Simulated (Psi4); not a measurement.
# C2H4O (acetaldehyde) at CAM-B3LYP/def2-SVPD

What is the vertical electron affinity of C2H4O (acetaldehyde) at CAM-B3LYP/def2-SVPD? 

The results are computed with Psi4 1.11.

2 further runs of the same task are left out: 2 set aside as unsound or not needed.

**What was measured.**

NIST CCCBDB quotes, for the gas: dipole moment 2.69 D.

How close the calculation comes is told below.

**1. Starting point**

The species is C2H4O (7 atoms), meant as a singlet with charge 0. SMILES: `CC=O`. Geometry: relaxed at PBE0-D4/def2-TZVP.

Bond lengths: C1–C2 1.494 Å, C2–O3 1.200 Å, C1–H4 1.095 Å, C1–H5 1.089 Å, C1–H6 1.095 Å, C2–H7 1.113 Å. Angles: C1–C2–O3 124.8°, C1–C2–H7 115.0°, O3–C2–H7 120.2°, C2–C1–H4 109.4°, C2–C1–H5 110.9°, C2–C1–H6 109.4°, H4–C1–H5 110.2°, H4–C1–H6 106.5°, H5–C1–H6 110.2°.

**2. A single-point energy at CAM-B3LYP/def2-SVPD**

File c2h4o.xyz:

```xyz
7
C2H4O
C     -0.499870     0.318980    -0.256180
C      0.667960    -0.423170     0.307880
O      1.559240    -0.892950    -0.343730
H     -1.426940    -0.181110     0.041630
H     -0.436060     0.378160    -1.341720
H     -0.535360     1.324010     0.176110
H      0.671030    -0.523920     1.416030
```

File run.py:

```python
import psi4

psi4.set_memory(2200000000)
psi4.set_num_threads(1)
psi4.set_output_file('psi4.out', False)

with open('c2h4o.xyz') as f:
    atoms = ''.join(f.readlines()[2:])
m = psi4.geometry('0 1\n' + atoms + 'symmetry c1\nno_reorient\nno_com')

options = {'basis': 'def2-SVPD', 'puream': True, 'e_convergence': 1e-09, 'd_convergence': 1e-08, 'scf_type': 'pk', 'dft_radial_points': 99, 'dft_spherical_points': 590}
psi4.set_options(options)

e, wfn = psi4.energy("cam-b3lyp", molecule=m, return_wfn=True)
psi4.oeprop(wfn, "LOWDIN_CHARGES", "MULLIKEN_CHARGES", "MAYER_INDICES", title="CAM-B3LYP")
print(f'total energy {e:.8f} hartree = {e * 27.211386:.5f} eV')
```

Command:

```sh
$ python run.py
```

psi4.out:

```text
[...]
  Running in c1 symmetry.
[...]
  Nuclear repulsion =   69.998184062907569
[...]
  Multiplicity = 1
[...]
  Nalpha       = 12
  Nbeta        = 12
[...]
    Number of basis functions: 95
[...]
   @RKS iter   1:  -153.46877439377988   -3.87720e-01   6.73820e-03 DIIS/ADIIS
[...]
   @RKS iter  11:  -153.65441420140399   -3.66640e-12   2.37341e-09 DIIS
[...]
    Orbital Energies [Eh]
    ---------------------
    Doubly Occupied:
       1A    -19.222865     2A    -10.362806     3A    -10.276358
       4A     -1.132861     5A     -0.838137     6A     -0.657224
       7A     -0.560764     8A     -0.524626     9A     -0.517774
      10A     -0.473166    11A     -0.442029    12A     -0.333307
[...]
  @RKS Final Energy:  -153.65441420140399
   => Energetics <=
    Nuclear Repulsion Energy =             69.9981840629075691
    One-Electron Energy =                -346.2989327461353355
    Two-Electron Energy =                 137.7637001158455234
    DFT Exchange-Correlation Energy =     -15.1173656340217395
    Empirical Dispersion Energy =           0.0000000000000000
    VV10 Nonlocal Energy =                  0.0000000000000000
    Total Energy =                       -153.6544142014039949
[...]
 Multipole Moments:
 ------------------------------------------------------------------------------------
     Multipole            Electronic (a.u.)      Nuclear  (a.u.)        Total (a.u.)
 ------------------------------------------------------------------------------------
 L = 1.  Multiply by 2.5417464519 to convert [e a0] to [Debye]
 Dipole X            :        -23.1603033           22.2139763           -0.9463270
 Dipole Y            :         13.3156783          -12.7964694            0.5192089
 Dipole Z            :          4.5215761           -4.0583569            0.4632192
 Magnitude           :                                                    1.1745998
[...]
  Mulliken Charges: (a.u.)
   Center  Symbol    Alpha    Beta     Spin     Total
       1     C     2.74706  2.74706  0.00000  0.50587
       2     C     2.96540  2.96540  0.00000  0.06920
       3     O     4.12842  4.12842  0.00000 -0.25683
       4     H     0.50002  0.50002  0.00000 -0.00004
       5     H     0.55027  0.55027  0.00000 -0.10055
       6     H     0.50003  0.50003  0.00000 -0.00006
       7     H     0.60880  0.60880  0.00000 -0.21760
   Total alpha = 12.00000, Total beta = 12.00000, Total charge = -0.00000
  Lowdin Charges: (a.u.)
[...]
```

On the terminal:

```text
total energy -153.65441420 hartree = -4181.14958 eV
```

Wall time 24 s (1 thread of AMD EPYC 7R43 (Zen 3), shared host); peak memory 0.96 GiB.

**3. The doublet anion: energy and gradient at UCAM-B3LYP/def2-SVPD**

File run.py:

```python
import psi4

psi4.set_memory(2200000000)
psi4.set_num_threads(1)
psi4.core.set_output_file('run.log', False)

molecule = psi4.geometry("""
-1 2
C     -0.499870     0.318980    -0.256180
C      0.667960    -0.423170     0.307880
O      1.559240    -0.892950    -0.343730
H     -1.426940    -0.181110     0.041630
H     -0.436060     0.378160    -1.341720
H     -0.535360     1.324010     0.176110
H      0.671030    -0.523920     1.416030
symmetry c1
no_reorient
no_com
""")

psi4.set_options({
    'reference': 'uks',
    'puream': True,
    'e_convergence': 1e-09,
    'd_convergence': 1e-08,
    'scf_type': 'pk',
    'dft_radial_points': 99,
    'dft_spherical_points': 590,
    'maxiter': 100,
})

result, w = psi4.gradient('cam-b3lyp/def2-SVPD', return_wfn=True)
psi4.oeprop(w, 'MULLIKEN_CHARGES', 'DIPOLE', 'WIBERG_LOWDIN_INDICES', title='CAM-B3LYP')
print('gradient / Eh bohr^-1')
print(result.np.round(6))
print(f'energy = {w.energy():.10f} Eh')
```

Command:

```sh
$ python run.py
```

run.log, shortened:

```text
[...]
  Running in c1 symmetry.
[...]
  Nuclear repulsion =   69.998184062907569
[...]
  Multiplicity = 2
[...]
  Nalpha       = 13
  Nbeta        = 12
[...]
    Number of basis functions: 95
[...]
   @UKS iter   1:  -153.23005112096510   -1.48997e-01   8.85894e-03 DIIS/ADIIS
[...]
   @UKS iter  15:  -153.59861702966106   -5.85487e-12   5.18673e-09 DIIS
[...]
   @S^2 Observed:                7.546159529E-01
[...]
  @UKS Final Energy:  -153.59861702966106
   => Energetics <=
    Nuclear Repulsion Energy =             69.9981840629075691
    One-Electron Energy =                -352.7827176568953860
    Two-Electron Energy =                 144.4903391462799505
    DFT Exchange-Correlation Energy =     -15.3044225819531778
    Empirical Dispersion Energy =           0.0000000000000000
    VV10 Nonlocal Energy =                  0.0000000000000000
    Total Energy =                       -153.5986170296610567
[...]
  -Total Gradient:
     Atom            X                  Y                   Z
    ------   -----------------  -----------------  -----------------
       1       -0.003296327063     0.003035868698    -0.012083673701
       2        0.088257292743    -0.045469949756    -0.076287372395
       3       -0.110880761780     0.058023736559     0.085780391928
       4        0.015571645743     0.001311566643     0.003008184966
       5       -0.000131697065    -0.000582917470     0.007386633387
       6        0.006153441296    -0.014593781070     0.001586452512
       7        0.004327580742    -0.001725649663    -0.009385797493
[...]
 Multipole Moments:
 ------------------------------------------------------------------------------------
     Multipole            Electronic (a.u.)      Nuclear  (a.u.)        Total (a.u.)
 ------------------------------------------------------------------------------------
[...]
  Mulliken Charges: (a.u.)
   Center  Symbol    Alpha    Beta     Spin     Total
       1     C     2.70520  2.77372 -0.06852  0.52108
       2     C     3.48602  2.80342  0.68260 -0.28944
       3     O     4.37133  4.10516  0.26617 -0.47648
       4     H     0.58901  0.53243  0.05659 -0.12144
       5     H     0.57610  0.57512  0.00098 -0.15123
       6     H     0.58901  0.53244  0.05658 -0.12145
       7     H     0.68333  0.67771  0.00562 -0.36104
   Total alpha = 13.00000, Total beta = 12.00000, Total charge = -1.00000
  Wiberg Bond Indices using Orthogonal Lowdin Orbitals:
[...]
```

The script printed:

```text
gradient / Eh bohr^-1
[[-0.003296  0.003036 -0.012084]
 [ 0.088257 -0.04547  -0.076287]
 [-0.110881  0.058024  0.08578 ]
 [ 0.015572  0.001312  0.003008]
 [-0.000132 -0.000583  0.007387]
 [ 0.006153 -0.014594  0.001586]
 [ 0.004328 -0.001726 -0.009386]]
energy = -153.5986170297 Eh
```

Run time: 56 s. Hardware: 1 thread of AMD EPYC 7R43 (Zen 3), shared host; peak memory 0.97 GiB.

**4. Outcome**

Level: CAM-B3LYP/def2-SVPD.

| quantity | value |
| --- | --- |
| singlet C2H4O: total energy | -153.65441 Eh |
| singlet C2H4O: dipole moment | 2.99 D |
| singlet C2H4O: HOMO energy | -9.07 eV |
| singlet C2H4O: LUMO energy | 0.45 eV |
| singlet C2H4O: HOMO–LUMO gap | 9.52 eV |
| doublet anion: total energy | -153.59862 Eh |
| doublet anion: HOMO energy (highest over α and β) | 2.53 eV |
| doublet anion: LUMO energy (lowest over α and β) | 5.87 eV |
| doublet anion: ⟨S²⟩ | 0.755 |
| doublet anion: largest force on an atom | 7.802 eV/Å |
| vertical electron affinity (to the doublet anion) | -1.518 eV |

What this shows: The anion lies 1.52 eV (35 kcal/mol) above the neutral: the electron isn't bound at this level, and such a value depends on the basis. Mulliken charges (singlet C2H4O) run from -0.26 on O3 to +0.51 on C1; in a basis this large or diffuse they mean little. At CAM-B3LYP/def2-SVPD: The measured dipole moment is 2.69 D (NIST CCCBDB); the computed value is 0.30 D (11 %) too high. Mulliken charges (doublet anion) run from -0.48 on O3 to +0.52 on C1; in a basis this large or diffuse they mean little. The HOMO (doublet anion) lies at positive energy, 2.53 eV; only total energies tell whether the electron is bound.
